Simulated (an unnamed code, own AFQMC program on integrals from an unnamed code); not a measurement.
# SiH3+ (singlet): AFQMC on the coupled-cluster ladder, def2-TZVP, part 2 of 2

unnamed code, Gaussian basis, and an in-house AFQMC program on its integrals; all values are calculated; def2-TZVP, frozen cores. The steps go on from the part before.

## 10. CCSDTQ on RHF

File in.yaml:

```yaml
crystal:
  periodic: [false, false, false]
  atoms:
    - {symbol: Si, position_ang: [0.000414, -0.000030, -0.000234]}
    - {symbol: H, position_ang: [0.689985, 0.678666, 1.118349]}
    - {symbol: H, position_ang: [-0.119101, -1.474135, -0.009891]}
    - {symbol: H, position_ang: [-0.571299, 0.795499, -1.108224]}
basis:
  gaussian: {orbitals: def2-TZVP}
total_charge: 1
magnetization: {spin_polarized: false}
correlation: {method: ccsdtq, electrons: outside_noble_gas}
```

On the command line:

```console
dft run in.yaml --threads 1 --pin off --events-out ev --progress --plain --max-ram 24576MiB --backend cuda --devices 0, --max-vram 18GiB
```

The log of the run, cut to the lines that bear on the results:

```text
Functional definition: HF
  name "HF"
  cite "Fock, Z. Phys. 61, 126 (1930) doi:10.1007/BF01340294"
  parent pbe
[...]
755 factors; integrals over basis functions are off by at most 1.8e-7 eV
[...]
mean field -7901.04231752 eV, -290.3579496500 hartree, gradient 1.0e-6 eV, S^2 0.000000; 0 other end points of the search recorded, 0 dependent functions left out
5 core orbitals not correlated: weight in the atoms' cores, before any rotation towards them, 1.000 or more for the frozen orbitals, at most 0.000 for the correlated occupied ones
reference -7901.04231752 eV, -290.3579496500 hartree; 3, 3 occupied and 47, 47 virtual orbitals, 755 factors
second order -2.57797853 eV of doubles, -0.00000000 eV of singles
cycle   1  -3.07371127 eV  change   -5.0e-1 eV  update   5.4e-2
[...]
cycle  12  -3.34094892 eV  change   -3.3e-7 eV  update   5.0e-7
Total energy: -7904.38326644 eV, -290.4807272582 hartree
```

Wall time 9 s (1 × NVIDIA H100 80GB HBM3 with 1 thread of AMD EPYC 7R13 (Zen 3), shared host); peak host memory 0.79 GiB.

From the report: correlation -3.3409 eV; T1 0.010; largest double amplitude 0.05.

## 11. CCSD(T) on RHF

Edit in.yaml of step 10 so:

```diff
@@ -8,5 +8,5 @@
 basis:
-  gaussian: {orbitals: def2-TZVP}
+  gaussian: {orbitals: def2-TZVPP}
 total_charge: 1
 magnetization: {spin_polarized: false}
-correlation: {method: ccsdtq, electrons: outside_noble_gas}
+correlation: {method: ccsd_t, electrons: outside_noble_gas}
```

Same command.

The log of the run, cut to the lines that bear on the results:

```text
Functional definition: HF
  name "HF"
  cite "Fock, Z. Phys. 61, 126 (1930) doi:10.1007/BF01340294"
  parent pbe
[...]
464 factors; integrals over basis functions are off by at most 1.1e-3 eV
[...]
mean field -7901.05587121 eV, -290.3584477391 hartree, gradient 2.0e-6 eV, S^2 0.000000; 0 other end points of the search recorded, 0 dependent functions left out
5 core orbitals not correlated: weight in the atoms' cores, before any rotation towards them, 1.000 or more for the frozen orbitals, at most 0.000 for the correlated occupied ones
reference -7901.05587121 eV, -290.3584477391 hartree; 3, 3 occupied and 76, 76 virtual orbitals, 464 factors
second order -2.80843020 eV of doubles, -0.00000000 eV of singles
cycle   1  -3.27856683 eV  change   -4.7e-1 eV  update   5.0e-2
[...]
cycle   8  -3.47092296 eV  change   -2.7e-6 eV  update   4.8e-6
perturbative correction -0.06060655 eV, -0.0022272495 hartree
Total energy: -7904.58740072 eV, -290.4882290545 hartree
```

Run time: 2.6 s. Hardware: 1 × NVIDIA H100 80GB HBM3 with 1 thread of AMD EPYC 7R13 (Zen 3), shared host; peak host memory 0.76 GiB.

From the report: correlation -3.5315 eV; T1 0.009; largest double amplitude 0.04.

## 12. CCSD(T) on RHF

Edit in.yaml of step 11 so:

```diff
@@ -8,3 +8,3 @@
 basis:
-  gaussian: {orbitals: def2-TZVPP}
+  gaussian: {orbitals: "def2-QZVPP.json"}
 total_charge: 1
```

The command is unchanged.

The log of the run, cut to the lines that bear on the results:

```text
Functional definition: HF
  name "HF"
  cite "Fock, Z. Phys. 61, 126 (1930) doi:10.1007/BF01340294"
  parent pbe
[...]
924 factors; integrals over basis functions are off by at most 8.3e-4 eV
[...]
mean field -7901.30469758 eV, -290.3675919393 hartree, gradient 1.3e-6 eV, S^2 0.000000; 0 other end points of the search recorded, 0 dependent functions left out
5 core orbitals not correlated: weight in the atoms' cores, before any rotation towards them, 1.000 or more for the frozen orbitals, at most 0.000 for the correlated occupied ones
reference -7901.30469758 eV, -290.3675919393 hartree; 3, 3 occupied and 152, 152 virtual orbitals, 924 factors
second order -2.99994722 eV of doubles, -0.00000000 eV of singles
cycle   1  -3.42405184 eV  change   -4.2e-1 eV  update   4.8e-2
[...]
cycle   9  -3.61567081 eV  change    2.4e-6 eV  update   1.5e-6
perturbative correction -0.06661759 eV, -0.0024481512 hartree
Total energy: -7904.98698597 eV, -290.5029135419 hartree
```

It took 5.5 s on 1 × NVIDIA H100 80GB HBM3 with 1 thread of AMD EPYC 7R13 (Zen 3), shared host; peak host memory 0.77 GiB.

From the report: correlation -3.6823 eV; T1 0.009; largest double amplitude 0.04.

## 13. Phaseless AFQMC, CISD trial on RHF

It reads the integrals that the CCSD(T) run on this determinant wrote.

On the command line:

```console
afqmc ham --method phaseless --trial cisd --walkers 4000 --populations 20 --least-time 60 --time-step 0.005 --steps-per-block 50 --equilibration-blocks 28 --max-blocks 4000 --target-error 0.00015 --factor-cut 1e-05 --seed 9294 --release-times 0.24,0.51,0.99,1.62,2.4 --release-step 0.03 --release-every 3 --taylor-order 6
```

The log of the run:

```text
orbitals 50  electrons 3 3  factors 351 of 364
reference energy -290.35794944 Eh
CCSD correlation -0.12012746 Eh in 8 cycles, weight of the determinant in the CISD state 0.9340
energy of the start -290.478079 Eh
 block  time / (1/Eh)  mean weight  energy / Eh
     1     0.250  0.9997  -290.477449
     2     0.500  1.0001  -290.477910
     3     0.750  0.9999  -290.478394
     4     1.000  1.0001  -290.478842
     5     1.250  0.9999  -290.479322
     6     1.500  0.9998  -290.479687
     7     1.750  1.0000  -290.479977
     8     2.000  0.9998  -290.480087
     9     2.250  0.9998  -290.480375
    10     2.500  0.9998  -290.480465
    11     2.750  1.0000  -290.480443
    12     3.000  1.0000  -290.480389
    13     3.250  1.0000  -290.480457
    14     3.500  1.0001  -290.480466
    15     3.750  1.0003  -290.480407
    16     4.000  0.9998  -290.480466
    17     4.250  1.0000  -290.480607
    18     4.500  0.9999  -290.480644
    19     4.750  0.9999  -290.480615
    20     5.000  1.0002  -290.480735
    21     5.250  0.9999  -290.480710
    22     5.500  0.9998  -290.480611
    23     5.750  0.9999  -290.480573
    24     6.000  0.9998  -290.480549
    25     6.250  0.9998  -290.480660
    26     6.500  1.0001  -290.480470
    27     6.750  1.0001  -290.480508
    28     7.000  1.0001  -290.480628
    29     7.250  0.9999  -290.480568
    30     7.500  0.9999  -290.480585
    31     7.750  1.0003  -290.480443
    32     8.000  0.9999  -290.480679
    33     8.250  1.0001  -290.480650
    34     8.500  1.0000  -290.480623
    35     8.750  0.9999  -290.480523
    36     9.000  0.9999  -290.480661
    37     9.250  1.0003  -290.480728
    38     9.500  1.0000  -290.480739
    39     9.750  0.9999  -290.480810
    40    10.000  0.9999  -290.480922
    41    10.250  1.0001  -290.480864
    42    10.500  1.0001  -290.480866
    43    10.750  0.9999  -290.480619
    44    11.000  1.0002  -290.480632
    45    11.250  0.9997  -290.480530
    46    11.500  1.0003  -290.480502
    47    11.750  1.0001  -290.480482
    48    12.000  1.0001  -290.480639
    49    12.250  1.0001  -290.480644
    50    12.500  1.0001  -290.480647
    51    12.750  1.0001  -290.480611
    52    13.000  1.0001  -290.480596
    53    13.250  1.0001  -290.480454
    54    13.500  1.0002  -290.480428
    55    13.750  1.0001  -290.480430
    56    14.000  1.0003  -290.480382
    57    14.250  1.0002  -290.480486
    58    14.500  1.0002  -290.480683
    59    14.750  1.0000  -290.480740
    60    15.000  1.0000  -290.480700
    61    15.250  1.0002  -290.480730
    62    15.500  1.0001  -290.480735
    63    15.750  1.0000  -290.480557
    64    16.000  1.0000  -290.480567
    65    16.250  0.9999  -290.480594
    66    16.500  0.9999  -290.480582
    67    16.750  0.9999  -290.480651
    68    17.000  1.0001  -290.480663
    69    17.250  0.9998  -290.480808
    70    17.500  0.9998  -290.480852
    71    17.750  1.0001  -290.480813
    72    18.000  0.9999  -290.480621
    73    18.250  1.0001  -290.480688
    74    18.500  1.0000  -290.480630
    75    18.750  1.0001  -290.480696
    76    19.000  1.0000  -290.480426
    77    19.250  1.0000  -290.480527
    78    19.500  1.0001  -290.480487
error from the spread of 20 populations
released: time / (1/Eh)  energy / Eh  error  mean overlap
  0.24  -290.480747  0.000032  0.9958
  0.51  -290.480754  0.000031  0.9967
  0.99  -290.480736  0.000025  0.9940
  1.62  -290.480768  0.000031  0.9934
  2.40  -290.480744  0.000029  0.9913
energy -290.480630 +/- 0.000036 Eh
```

Hardware: 1 × NVIDIA H100 80GB HBM3 with 2 threads of AMD EPYC 7R13 (Zen 3), shared host.

Energy -7904.3806 ± 0.0010 eV. Caveats: constraint bias not in the error.

## 14. UHF

Edit in.yaml of step 12 so:

```diff
@@ -8,5 +8,6 @@
 basis:
-  gaussian: {orbitals: "def2-QZVPP.json"}
+  gaussian: {orbitals: def2-TZVP}
 total_charge: 1
-magnetization: {spin_polarized: false}
-correlation: {method: ccsd_t, electrons: outside_noble_gas}
+magnetization: {spin_polarized: true, initial_magnetization: 0}
+hamiltonian: {xc: hf}
+output: {orbitals: {seedname: orbitals}}
```

On the command line:

```console
dft run in.yaml --threads 1 --pin off --events-out ev --progress --plain --max-ram 24576MiB --backend cuda --devices 0, --max-vram 18GiB
```

The log of the run:

```text
Functional definition: HF
  name "HF"
  cite "Fock, Z. Phys. 61, 126 (1930) doi:10.1007/BF01340294"
  parent pbe
  exchange = exact_x
  correlation = 0
440 factors; their error is unknown
mean field evaluation 1: about -7900.5052 eV, gradient 6.1e0 eV
mean field evaluation 2: about -7900.8620 eV, gradient 1.6e0 eV
mean field evaluation 4: about -7900.8930 eV, gradient 1.7e-1 eV
mean field evaluation 8: about -7901.0422 eV, gradient 7.5e-5 eV
mean field -7901.04217646 eV, -290.3579444661 hartree, gradient 6.3e-6 eV, S^2 0.000000; 0 other end points of the search recorded, 0 dependent functions left out
reference -7901.04217646 eV, -290.3579444661 hartree; 8, 8 occupied and 47, 47 virtual orbitals, 440 factors
Total energy: -7901.04217646 eV, -290.3579444661 hartree
```

It took 12 s on 1 × NVIDIA H100 80GB HBM3 with 1 thread of AMD EPYC 7R13 (Zen 3), shared host; peak host memory 1.5 GiB.

From the report: ⟨S²⟩ of the determinant 0.000 (pure singlet: 0.00).

## 15. All levels side by side

On the RHF determinant, counted from CCSDTQ (a yardstick, not exact):

```
                                                level  energy (eV)  from CCSDTQ (meV)  statistical error (meV)
                                                   HF   -7901.0423            +3341.0                               
                                                  MP2   -7903.6203             +763.0                               
                                                 CCSD   -7904.3111              +72.1                               
                                              CCSD(T)   -7904.3674              +15.9                               
                                             CCSDT(Q)   -7904.3830               +0.3                               
                                               CCSDTQ   -7904.3833                0.0                               
Phaseless AFQMC, CISD trial, step 0.005, 4000 walkers   -7904.3806               +2.7                      1.0
```

The functionals' totals stand on their own zeros and serve differences with other points: PBE -7912.390 eV; r2SCAN -7915.814 eV; PBE0 -7913.264 eV; B3LYP -7917.497 eV; wB97M-V -7915.892 eV; B2PLYP -7913.387 eV.

## 16. What came out

The summary covers parts 1 to 2.

```
                                      quantity           value
                    CCSD(T) on RHF from CCSDTQ       +15.9 meV
Phaseless AFQMC, CISD trial on RHF from CCSDTQ  +2.7 ± 1.0 meV
```

What this shows: On RHF the phaseless walk with the CISD trial lies +2.7 meV from CCSDTQ, within three error bars. Error bars are statistical and leave out the constraint, the time step and what remains of the start.
